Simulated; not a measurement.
# AlBH₃ (quartet): one geometry, many settings

What do other methods and options give for AlBH₃ (quartet) at this geometry, and how long do they take?

Computed with an electronic-structure code, Gaussian basis. Level: the settings change from run to run.

28 further runs of the same task are left out: 6 for a known fault of the program, 7 that didn't finish, 15 set aside as unsound or not needed.

## (1) The system

The geometry is a PBE0/def2-TZVP stationary point (not a proven minimum) of the parent state, kept for this charge and spin.

5 atoms, charge 0, spin multiplicity 4.

Atoms are counted from 1 here; the program's logs count them from 0.

Bond lengths: B1–Al2 1.995 Å, B1–H3 1.197 Å, B1–H4 1.197 Å, Al2–H5 1.587 Å. Angles: Al2–B1–H3 119.3°, Al2–B1–H4 119.3°, H3–B1–H4 121.4°, B1–Al2–H5 180.0°.

## (2) BCCD(T) on ROHF/def2-SVP

Contents of in.yaml:

```yaml
crystal:
  periodic: [false, false, false]
  atoms:
    - {symbol: B, position_ang: [0.000000, 0.000000, 1.378062]}
    - {symbol: Al, position_ang: [0.000000, 0.000000, -0.616560]}
    - {symbol: H, position_ang: [0.000000, 1.043975, 1.963476]}
    - {symbol: H, position_ang: [0.000000, -1.043975, 1.963476]}
    - {symbol: H, position_ang: [0.000000, 0.000000, -2.203146]}
basis:
  gaussian: {orbitals: def2-SVP}
magnetization: {spin_polarized: false, initial_magnetization: 3}
correlation: {method: bccd_t, electrons: valence}
output: {forces: true}
```

The run is started by

```bash
$ dft run in.yaml --threads 1 --pin off --events-out ev --progress --plain --max-ram 2393MiB
```

The log of the run, cut to the lines that bear on the results:

```text
Functional definition: HF
  name "HF"
  cite "Fock, Z. Phys. 61, 126 (1930) doi:10.1007/BF01340294"
  parent pbe
[...]
459 factors; integrals over basis functions are off by at most 1.2e-3 eV
[...]
mean field -7293.53232875 eV, -268.0323693478 hartree, gradient 1.2e-6 eV, S^2 3.750000; 10 other end points of the search recorded, 0 dependent functions left out
[...]
determinant -7293.53232875 eV, -268.0323693478 hartree, with singles and doubles -7297.87037562 eV, -268.1917896298 hartree
determinant -7292.43272371 eV, -267.9919596079 hartree, with singles and doubles -7296.84804816 eV, -268.1542197887 hartree
determinant -7292.30422895 eV, -267.9872375124 hartree, with singles and doubles -7296.67441345 eV, -268.1478388308 hartree
determinant -7290.85606130 eV, -267.9340183330 hartree, with singles and doubles -7295.52422664 eV, -268.1055702450 hartree
determinant -7290.53163476 eV, -267.9220958775 hartree, with singles and doubles -7294.84215559 eV, -268.0805045965 hartree
6 core orbitals not correlated: weight in the atoms' cores, before any rotation towards them, 1.000 or more for the frozen orbitals, at most 0.000 for the correlated occupied ones
reference -7293.53232875 eV, -268.0323693478 hartree; 6, 3 occupied and 35, 38 virtual orbitals, 459 factors
second order -3.36387211 eV of doubles, -0.03821268 eV of singles
cycle   1  -4.33482832 eV  change    3.2e-3 eV  update   9.8e-3
[...]
cycle  13  -4.33067657 eV  change    6.5e-8 eV  update   3.1e-7
perturbative correction -0.12899574 eV, -0.0047405061 hartree
[...]
Total energy: -7297.99200106 eV, -268.1962592823 hartree
Atom 0 at     0.000000     0.000000     1.378062 Å, force    -0.000000    -0.000000     2.681152 eV/Å
Atom 1 at     0.000000     0.000000    -0.616560 Å, force     0.000000    -0.000000    -1.778130 eV/Å
Atom 2 at     0.000000     1.043975     1.963476 Å, force     0.000000     0.714078    -0.582673 eV/Å
Atom 3 at     0.000000    -1.043975     1.963476 Å, force     0.000000    -0.714078    -0.582673 eV/Å
Atom 4 at     0.000000     0.000000    -2.203146 Å, force     0.000000     0.000000     0.262324 eV/Å
Dipole moment:    -0.000000     0.000000    -0.092796 e Å
```

Run time: 13 s. Hardware: 1 thread of Arm Neoverse N1, shared host.

From the report: correlation -4.4597 eV; largest double amplitude 0.07.

## (3) CCSD(T) on ROHF/cc-pVDZ

in.yaml, as its differences from that of step 2:

```diff
@@ -9,5 +9,6 @@
 basis:
-  gaussian: {orbitals: def2-SVP}
+  gaussian: {orbitals: cc-pVDZ}
 magnetization: {spin_polarized: false, initial_magnetization: 3}
-correlation: {method: bccd_t, electrons: valence}
+correlation: {method: ccsd_t, electrons: outside_noble_gas}
+accuracy: high
 output: {forces: true}
```

Same command.

The log of the run, cut to the lines that bear on the results:

```text
Functional definition: HF
  name "HF"
  cite "Fock, Z. Phys. 61, 126 (1930) doi:10.1007/BF01340294"
  parent pbe
[...]
1004 factors; integrals over basis functions are off by at most 3.2e-9 eV
[...]
mean field -7296.26376347 eV, -268.1327477223 hartree, gradient 1.2e-8 eV, S^2 3.750000; 10 other end points of the search recorded, 0 dependent functions left out
[...]
determinant -7296.26376347 eV, -268.1327477223 hartree, with singles and doubles -7300.68518130 eV, -268.2952318307 hartree
determinant -7295.08968046 eV, -268.0896009676 hartree, with singles and doubles -7299.57873155 eV, -268.2545705523 hartree
determinant -7294.99878545 eV, -268.0862606373 hartree, with singles and doubles -7299.47373673 eV, -268.2507120639 hartree
determinant -7293.56935115 eV, -268.0337298959 hartree, with singles and doubles -7298.34099276 eV, -268.2090844906 hartree
[...]
reference -7296.26376347 eV, -268.1327477223 hartree; 6, 3 occupied and 35, 38 virtual orbitals, 1004 factors
second order -3.39723723 eV of doubles, -0.03850689 eV of singles
cycle   1  -4.42167475 eV  change   -2.6e-4 eV  update   1.8e-3
[...]
cycle  20  -4.42300557 eV  change  -1.2e-10 eV  update  7.0e-10
perturbative correction -0.12227756 eV, -0.0044936176 hartree
[...]
Total energy: -7300.80904660 eV, -268.2997837964 hartree
Atom 0 at     0.000000     0.000000     1.378062 Å, force     0.000000     0.000000     2.894629 eV/Å
Atom 1 at     0.000000     0.000000    -0.616560 Å, force    -0.000000    -0.000000    -1.947524 eV/Å
Atom 2 at     0.000000     1.043975     1.963476 Å, force     0.000000     0.773492    -0.553430 eV/Å
Atom 3 at     0.000000    -1.043975     1.963476 Å, force    -0.000000    -0.773492    -0.553430 eV/Å
Atom 4 at     0.000000     0.000000    -2.203146 Å, force     0.000000     0.000000     0.159755 eV/Å
Dipole moment:     0.000000    -0.000000    -0.073769 e Å
```

Wall time 24 s (1 thread of Arm Neoverse N1, shared host); peak memory 0.25 GiB.

From the report: correlation -4.5453 eV; T1 0.029; largest double amplitude 0.07.

## (4) BCCD(T)/cc-pVDZ

in.yaml, as its differences from that of step 3:

```diff
@@ -10,5 +10,4 @@
   gaussian: {orbitals: cc-pVDZ}
-magnetization: {spin_polarized: false, initial_magnetization: 3}
-correlation: {method: ccsd_t, electrons: outside_noble_gas}
-accuracy: high
-output: {forces: true}
+magnetization: {spin_polarized: true, initial_magnetization: 3}
+hamiltonian: {xc: {name: PBE}}
+correlation: {method: bccd_t, electrons: outside_noble_gas}
```

The command is unchanged.

The log of the run, cut to the lines that bear on the results:

```text
Functional definition: PBE
  name "PBE"
  cite "Perdew, Burke & Ernzerhof, Phys. Rev. Lett. 77, 3865 (1996) doi:10.1103/PhysRevLett.77.3865"
  parent pbe
[...]
441 factors; integrals over basis functions are off by at most 9.5e-4 eV
[...]
mean field -7310.68643942 eV, -268.6627712875 hartree, gradient 5.0e-6 eV, S^2 3.753145; 10 other end points of the search recorded, 0 dependent functions left out
6 core orbitals not correlated: weight in the atoms' cores, before any rotation towards them, 1.000 or more for the frozen orbitals, at most 0.000 for the correlated occupied ones
reference -7295.67885728 eV, -268.1112528164 hartree; 6, 3 occupied and 35, 38 virtual orbitals, 441 factors
second order -3.80436105 eV of doubles, -0.30561243 eV of singles
cycle   1  -4.66484943 eV  change   -5.6e-1 eV  update   7.1e-2
[...]
cycle  12  -4.90433733 eV  change   -1.1e-6 eV  update   8.0e-6
perturbative correction -0.13080845 eV, -0.0048071219 hartree
Total energy: -7300.71400306 eV, -268.2962910109 hartree
```

Wall time 13 s (1 thread of Arm Neoverse N1, shared host).

From the report: ⟨S²⟩ of the determinant 3.753 (pure quartet: 3.75); correlation -5.0351 eV; largest double amplitude 0.07.

## (5) CCSD(T) on UHF/cc-pVDZ

in.yaml, as its differences from that of step 4:

```diff
@@ -9,5 +9,5 @@
 basis:
-  gaussian: {orbitals: cc-pVDZ}
+  gaussian: {orbitals: cc-pVDZ, point_charges: [{charge: -0.50, position_ang: [4.863, 0.599, 0.519]}]}
 magnetization: {spin_polarized: true, initial_magnetization: 3}
-hamiltonian: {xc: {name: PBE}}
-correlation: {method: bccd_t, electrons: outside_noble_gas}
+correlation: {method: ccsd_t, electrons: outside_noble_gas}
+output: {forces: true}
```

Launched as before.

The log of the run, cut to the lines that bear on the results:

```text
Functional definition: HF
  name "HF"
  cite "Fock, Z. Phys. 61, 126 (1930) doi:10.1007/BF01340294"
  parent pbe
[...]
441 factors; integrals over basis functions are off by at most 9.5e-4 eV
[...]
mean field -7296.38428403 eV, -268.1371767711 hartree, gradient 2.5e-6 eV, S^2 3.762551; 8 other end points of the search recorded, 0 dependent functions left out
determinant -7296.38428403 eV, -268.1371767711 hartree, with singles and doubles -7300.72705128 eV, -268.2967705241 hartree
determinant -7295.38446037 eV, -268.1004339296 hartree, with singles and doubles -7299.64983297 eV, -268.2571834813 hartree
determinant -7295.04462918 eV, -268.0879453636 hartree, with singles and doubles -7299.38892872 eV, -268.2475954269 hartree
determinant -7293.88311198 eV, -268.0452603937 hartree, with singles and doubles -7298.38141022 eV, -268.2105698049 hartree
[...]
reference -7296.38428403 eV, -268.1371767711 hartree; 6, 3 occupied and 35, 38 virtual orbitals, 441 factors
second order -3.35648747 eV of doubles, -0.00000000 eV of singles
cycle   1  -4.34293243 eV  change   -1.7e-4 eV  update   1.9e-3
[...]
cycle  14  -4.34440818 eV  change    1.3e-7 eV  update   2.7e-7
perturbative correction -0.11996596 eV, -0.0044086679 hartree
[...]
Total energy: -7300.84865817 eV, -268.3012394948 hartree
Atom 0 at     0.000000     0.000000     1.378062 Å, force    -0.012082     0.034396     2.893432 eV/Å
Atom 1 at     0.000000     0.000000    -0.616560 Å, force     0.090147    -0.072700    -1.938100 eV/Å
Atom 2 at     0.000000     1.043975     1.963476 Å, force    -0.018731     0.772141    -0.551703 eV/Å
Atom 3 at     0.000000    -1.043975     1.963476 Å, force    -0.008181    -0.770145    -0.562730 eV/Å
Atom 4 at     0.000000     0.000000    -2.203146 Å, force    -0.025345     0.041751     0.176091 eV/Å
Dipole moment:     0.103399     0.027301    -0.060704 e Å
```

It took 9.5 s on 1 thread of Arm Neoverse N1, shared host.

From the report: ⟨S²⟩ of the determinant 3.763 (pure quartet: 3.75); correlation -4.4644 eV; T1 0.030; largest double amplitude 0.06.

## (6) The runs in one table

Where basis and cores are those of an earlier UCCSDT(Q)/cc-pVDZ run (-7300.8542 eV), and the state is the same kind, the miss against it is given.

```tsv
level	correlated	functions	energy (eV)	from UCCSDT(Q) (meV)	time
BCCD(T) on ROHF/def2-SVP	valence	47	-7297.9920		13 s
CCSD(T) on ROHF/cc-pVDZ	outside noble gas	47	-7300.8090	45.2	24 s
BCCD(T)/cc-pVDZ (on PBE orbitals)	outside noble gas	47	-7300.7140	140.2	13 s
CCSD(T) on UHF/cc-pVDZ (beside a point charge)	outside noble gas	47	-7300.8487		9.5 s
```

## (7) Outcome

```
quantity                                                  value
    runs                                                      4
quickest  CCSD(T) on UHF/cc-pVDZ (beside a point charge), 9.5 s
 slowest                          CCSD(T) on ROHF/cc-pVDZ, 24 s
```

**Reading.** Total energies in different bases, with other cores or another treatment of relativity can't be set against each other. CCSD(T) on ROHF/cc-pVDZ took 2 times as long as CCSD(T) on UHF/cc-pVDZ (beside a point charge); the jobs differ in more than the method. Among the correlated runs with a miss given, it spans +45 to +140 meV. Cores frozen from Kohn-Sham orbitals shift the total energy.
